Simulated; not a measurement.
# CH4OS2: single points with varied inputs, part 2 of 2

Gaussian basis; the settings change from run to run. Earlier steps stand in the parts before.

**7. SPW92/cc-pVTZ-DK**

File in.yaml:

```yaml
crystal:
  periodic: [false, false, false]
  atoms:
    - {symbol: O, position_ang: [-0.507371, 1.273920, -0.838942]}
    - {symbol: C, position_ang: [0.177087, 0.515278, 0.095065]}
    - {symbol: S, position_ang: [1.257300, -0.656113, -0.805836]}
    - {symbol: S, position_ang: [-0.863114, -0.300604, 1.342323]}
    - {symbol: H, position_ang: [-1.109374, 0.698494, -1.323933]}
    - {symbol: H, position_ang: [0.791674, 1.215364, 0.661268]}
    - {symbol: H, position_ang: [1.536675, -1.449160, 0.239371]}
    - {symbol: H, position_ang: [-1.190577, -1.354379, 0.574985]}
basis:
  gaussian: {orbitals: cc-pVTZ-DK}
hamiltonian: {xc: {name: SPW92}}
output: {forces: true}
```

Started as:

```bash
dft run in.yaml --threads 2 --pin off --events-out ev --progress --plain --max-ram 4352MiB
```

What it wrote:

```text
Functional definition: SPW92
  name "SPW92"
  cite "Dirac, Proc. Camb. Phil. Soc. 26, 376 (1930) doi:10.1017/S0305004100016108"
  cite "Slater, Phys. Rev. 81, 385 (1951) doi:10.1103/PhysRev.81.385"
  cite "Perdew & Wang, Phys. Rev. B 45, 13244 (1992) doi:10.1103/PhysRevB.45.13244"
  exchange = slater_x
  correlation = pw_c
1112 factors; their error is unknown
mean field evaluation 1: about -24776.7405 eV, gradient 5.6e1 eV
mean field evaluation 2: about -24749.0434 eV, gradient 1.3e2 eV
mean field evaluation 4: about -24782.7186 eV, gradient 9.2e0 eV
mean field evaluation 8: about -24782.8951 eV, gradient 2.1e-1 eV
mean field evaluation 16: about -24782.8526 eV, gradient 6.7e-4 eV
mean field -24782.85263254 eV, -910.7530358252 hartree, gradient 5.9e-6 eV, S^2 0.000000; 0 other end points of the search recorded, 0 dependent functions left out
the calculation of the forces begins
reference -24782.85266357 eV, -910.7530369655 hartree; 25, 25 occupied and 159, 159 virtual orbitals, 1112 factors
Total energy: -24782.85266357 eV, -910.7530369655 hartree
Relativity: scalar
Atom 0 at    -0.507371     1.273920    -0.838942 Å, force     0.570187     0.262501     0.485901 eV/Å
Atom 1 at     0.177087     0.515278     0.095065 Å, force    -0.352023    -0.064650    -0.352016 eV/Å
Atom 2 at     1.257300    -0.656113    -0.805836 Å, force    -0.121186     0.241328    -0.367432 eV/Å
Atom 3 at    -0.863114    -0.300604     1.342323 Å, force     0.102231     0.330180     0.304521 eV/Å
Atom 4 at    -1.109374     0.698494    -1.323933 Å, force    -0.397484    -0.433553    -0.318161 eV/Å
Atom 5 at     0.791674     1.215364     0.661268 Å, force     0.189714     0.216916     0.196643 eV/Å
Atom 6 at     1.536675    -1.449160     0.239371 Å, force     0.054958    -0.240048     0.347036 eV/Å
Atom 7 at    -1.190577    -1.354379     0.574985 Å, force    -0.046397    -0.312674    -0.296491 eV/Å
Dipole moment:    -0.074817    -0.231108    -0.003378 e Å
```

Wall time 1.7 s (2 threads of Arm Neoverse V2, shared host).

Largest force 0.794 eV/Å, dipole 1.17 D.

**8. wPBEh/cc-pVDZ**

This run has high accuracy.

Changes to in.yaml since step 7:

```diff
@@ -12,4 +12,5 @@
 basis:
-  gaussian: {orbitals: cc-pVTZ-DK}
-hamiltonian: {xc: {name: SPW92}}
+  gaussian: {orbitals: cc-pVDZ}
+hamiltonian: {xc: {name: wPBEh}}
+accuracy: high
 output: {forces: true}
```

The command is unchanged.

What it wrote:

```text
Functional definition: wPBEh
  name "wPBEh"
  cite "Heyd, Scuseria & Ernzerhof, J. Chem. Phys. 118, 8207 (2003) doi:10.1063/1.1564060"
  cite "Krukau, Vydrov, Izmaylov & Scuseria, J. Chem. Phys. 125, 224106 (2006) doi:10.1063/1.2404663"
  cite "Heyd & Scuseria, J. Chem. Phys. 120, 7274 (2004) doi:10.1063/1.1668634"
  cite "Ernzerhof & Perdew, J. Chem. Phys. 109, 3313 (1998) doi:10.1063/1.476928"
  cite "Perdew, Burke & Ernzerhof, Phys. Rev. Lett. 77, 3865 (1996) doi:10.1103/PhysRevLett.77.3865"
  parent pbe
  parameter a = 0.25
  parameter omega = 0.11/bohr
  exchange = wpbe_x - a*pbe_x_sr(omega) + a*exact_x_sr(omega)
  correlation = pbe_c
1999 factors; integrals over basis functions are off by at most 3.5e-9 eV
93 factors; integrals over basis functions are off by at most 1.7e-9 eV
mean field evaluation 1: about -24807.0530 eV, gradient 3.8e1 eV
mean field evaluation 2: about -24803.5641 eV, gradient 5.7e1 eV
mean field evaluation 4: about -24809.7966 eV, gradient 1.1e0 eV
mean field evaluation 8: about -24810.0450 eV, gradient 3.2e-1 eV
mean field evaluation 16: about -24810.0453 eV, gradient 3.0e-5 eV
mean field -24810.04525210 eV, -911.7523461621 hartree, gradient 5.0e-8 eV, S^2 0.000000; 0 other end points of the search recorded, 0 dependent functions left out
the calculation of the forces begins
reference -24810.04525491 eV, -911.7523462653 hartree; 25, 25 occupied and 59, 59 virtual orbitals, 1999 factors
Total energy: -24810.04525491 eV, -911.7523462653 hartree
Atom 0 at    -0.507371     1.273920    -0.838942 Å, force     0.152797     0.271120     0.079872 eV/Å
Atom 1 at     0.177087     0.515278     0.095065 Å, force    -0.201389     0.091114    -0.291982 eV/Å
Atom 2 at     1.257300    -0.656113    -0.805836 Å, force     0.128309    -0.001081    -0.435994 eV/Å
Atom 3 at    -0.863114    -0.300604     1.342323 Å, force    -0.136176     0.112179     0.499242 eV/Å
Atom 4 at    -1.109374     0.698494    -1.323933 Å, force    -0.107310    -0.203684    -0.066334 eV/Å
Atom 5 at     0.791674     1.215364     0.661268 Å, force     0.160183     0.203575     0.160122 eV/Å
Atom 6 at     1.536675    -1.449160     0.239371 Å, force     0.097536    -0.211816     0.264123 eV/Å
Atom 7 at    -1.190577    -1.354379     0.574985 Å, force    -0.093950    -0.261407    -0.209048 eV/Å
Dipole moment:    -0.081950    -0.258352    -0.002797 e Å
```

It took 5.5 s on 2 threads of Arm Neoverse V2, shared host; peak memory 0.3 GiB.

Largest force 0.530 eV/Å, dipole 1.30 D.

**9. B3LYP5/def2-SVP**

Changes to in.yaml since step 8:

```diff
@@ -12,5 +12,3 @@
 basis:
-  gaussian: {orbitals: cc-pVDZ}
-hamiltonian: {xc: {name: wPBEh}}
-accuracy: high
-output: {forces: true}
+  gaussian: {orbitals: def2-SVP}
+hamiltonian: {xc: {name: B3LYP5}}
```

The command is unchanged.

What it wrote:

```text
Functional definition: B3LYP5
  name "B3LYP5"
  cite "Stephens, Devlin, Chabalowski & Frisch, J. Phys. Chem. 98, 11623 (1994) doi:10.1021/j100096a001"
  cite "Becke, Phys. Rev. A 38, 3098 (1988) doi:10.1103/PhysRevA.38.3098"
  cite "Lee, Yang & Parr, Phys. Rev. B 37, 785 (1988) doi:10.1103/PhysRevB.37.785"
  cite "Vosko, Wilk & Nusair, Can. J. Phys. 58, 1200 (1980) doi:10.1139/p80-159"
  parameter a0 = 0.2
  parameter ax = 0.72
  parameter ac = 0.81
  exchange = (1 - a0 - ax)*slater_x + ax*b88_x + a0*exact_x
  correlation = (1 - ac)*vwn5_c + ac*lyp_c
808 factors; integrals over basis functions are off by at most 9.8e-4 eV
mean field evaluation 1: about -24802.6860 eV, gradient 4.1e1 eV
mean field evaluation 2: about -24798.1766 eV, gradient 6.4e1 eV
mean field evaluation 4: about -24805.8919 eV, gradient 1.3e0 eV
mean field evaluation 8: about -24806.0282 eV, gradient 1.6e-1 eV
mean field evaluation 16: about -24806.0283 eV, gradient 1.8e-5 eV
mean field -24806.02830380 eV, -911.6047260348 hartree, gradient 1.8e-5 eV, S^2 0.000000; 0 other end points of the search recorded, 0 dependent functions left out
reference -24806.02849755 eV, -911.6047331551 hartree; 25, 25 occupied and 59, 59 virtual orbitals, 808 factors
Total energy: -24806.02849755 eV, -911.6047331551 hartree
```

Run time: 1.1 s. Hardware: 2 threads of Arm Neoverse V2, shared host.

**10. wB97X/def2-mTZVPP**

Options: charge -1, multiplicity 2, density fitting with def2-universal-jkfit.

Changes to in.yaml since step 9:

```diff
@@ -12,3 +12,6 @@
 basis:
-  gaussian: {orbitals: def2-SVP}
-hamiltonian: {xc: {name: B3LYP5}}
+  gaussian: {orbitals: def2-mTZVPP, fitting: {mean_field: def2-universal-jkfit}}
+total_charge: -1
+magnetization: {spin_polarized: true, initial_magnetization: 1}
+hamiltonian: {xc: {name: wB97X}}
+output: {forces: true}
```

Same command.

What it wrote:

```text
Functional definition: wB97X
  name "wB97X"
  cite "Chai & Head-Gordon, J. Chem. Phys. 128, 084106 (2008) doi:10.1063/1.2834918"
  cite "Becke, J. Chem. Phys. 107, 8554 (1997) doi:10.1063/1.475007"
  parameter omega = 0.3/bohr
  parameter cx = 0.157706
  parameter cx1 = 0.726479
  parameter cx2 = 1.04760
  parameter cx3 = -5.70635
  parameter cx4 = 13.2794
  parameter css1 = -4.33879
  parameter css2 = 18.2308
  parameter css3 = -31.7430
  parameter css4 = 17.2901
  parameter cos1 = 2.37031
  parameter cos2 = -11.3995
  parameter cos3 = 6.58405
  parameter cos4 = -3.78132
  # The coefficients of nought are those of the uniform gas.
  exchange = spin_sum(e_x_unif_sr(omega)*poly(b97_u_x, 1 - cx, cx1, cx2, cx3, cx4)) + cx*exact_x_sr(omega)
      + exact_x_lr(omega)
  correlation = spin_sum(e_c_pw_same_spin*poly(b97_u_same, 1, css1, css2, css3, css4))
      + integral(e_c_pw_opposite_spin*poly(b97_u_opposite, 1, cos1, cos2, cos3, cos4))
480 factors; integrals over basis functions are off by at most 8.8e-1 eV
480 factors; integrals over basis functions are off by at most 3.1e-6 eV
mean field evaluation 1: about -24816.6652 eV, gradient 1.8e1 eV
mean field evaluation 2: about -24817.4265 eV, gradient 1.5e1 eV
mean field evaluation 4: about -24818.2982 eV, gradient 8.8e-1 eV
mean field evaluation 8: about -24818.3068 eV, gradient 7.2e-2 eV
mean field evaluation 16: about -24818.3071 eV, gradient 1.1e-3 eV
mean field -24818.30710931 eV, -912.0559638145 hartree, gradient 2.7e-5 eV, S^2 0.757975; 2 other end points of the search recorded, 0 dependent functions left out
the calculation of the forces begins
reference -24818.30708771 eV, -912.0559630207 hartree; 26, 25 occupied and 91, 92 virtual orbitals, 480 factors
Total energy: -24818.30708771 eV, -912.0559630207 hartree
Atom 0 at    -0.507371     1.273920    -0.838942 Å, force    -0.453114     0.792656    -0.344444 eV/Å
Atom 1 at     0.177087     0.515278     0.095065 Å, force     0.036803     0.990103     0.866921 eV/Å
Atom 2 at     1.257300    -0.656113    -0.805836 Å, force     1.976570    -1.390240    -2.976340 eV/Å
Atom 3 at    -0.863114    -0.300604     1.342323 Å, force    -1.563328     0.329101     2.439914 eV/Å
Atom 4 at    -1.109374     0.698494    -1.323933 Å, force     0.042344    -0.366457    -0.004088 eV/Å
Atom 5 at     0.791674     1.215364     0.661268 Å, force    -0.011370    -0.001812     0.050868 eV/Å
Atom 6 at     1.536675    -1.449160     0.239371 Å, force    -0.392396     0.050824     0.799457 eV/Å
Atom 7 at    -1.190577    -1.354379     0.574985 Å, force     0.364491    -0.404174    -0.832289 eV/Å
Dipole moment:    -0.181530     0.011128    -0.072668 e Å
```

Wall time 9.5 s (2 threads of Arm Neoverse V2, shared host); peak memory 0.39 GiB.

Largest force 3.834 eV/Å, ⟨S²⟩ 0.758.

**11. All runs side by side**

| level | charge | multiplicity | geometry | functions | energy (eV) | time |
| --- | --- | --- | --- | --- | --- | --- |
| r2SCAN/x2c-TZVPPall | 0 | 1 | relaxed, point charge | 202 | -24877.675 | 5 s |
| PBE0/def2-SVPD | -1 | 2 | relaxed, point charge | 129 | -24803.931 | 5.5 s |
| B3LYP/def2-mTZVP | 0 | 3 | relaxed | 99 | -24817.347 | 5.5 s |
| wB97/6-31++G** | 0 | 1 | relaxed | 108 | -24818.013 | 3.7 s |
| CAM-B3LYP/STO-3G | 0 | 1 | scaled, point charge | 32 | -24580.958 | 0.8 s |
| SPW92/cc-pVTZ-DK | 0 | 1 | relaxed | 184 | -24782.853 | 1.7 s |
| wPBEh/cc-pVDZ | 0 | 1 | relaxed | 84 | -24810.045 | 5.5 s |
| B3LYP5/def2-SVP | 0 | 1 | relaxed | 84 | -24806.028 | 1.1 s |
| wB97X/def2-mTZVPP | -1 | 2 | relaxed | 117 | -24818.307 | 9.5 s |

**12. What came out**

This closing draws on all 2 parts.

| quantity | value |
| --- | --- |
| runs | 9 |
| quickest | CAM-B3LYP/STO-3G, 0.8 s |
| slowest | wB97X/def2-mTZVPP, 9.5 s |
| spread of total energies, same state and geometry | 35.2 eV |
| dipole, same state and geometry | 1.17 to 1.30 D |

In words: wB97X/def2-mTZVPP took 12 times as long as CAM-B3LYP/STO-3G. The jobs differ in tasks and options as well as level. Total energies at one charge and spin differ by 35 eV between levels, so only differences within one level mean anything. Some of these runs are scalar-relativistic and others not, which shifts the totals of all-electron atoms past neon by eV; core potentials, where a basis has them, take the core out of the total altogether. At the PBE0-D4/def2-TZVP geometry and in the same state, runs without warnings or point charges leave forces up to 0.79 eV/Å (SPW92/cc-pVTZ-DK).
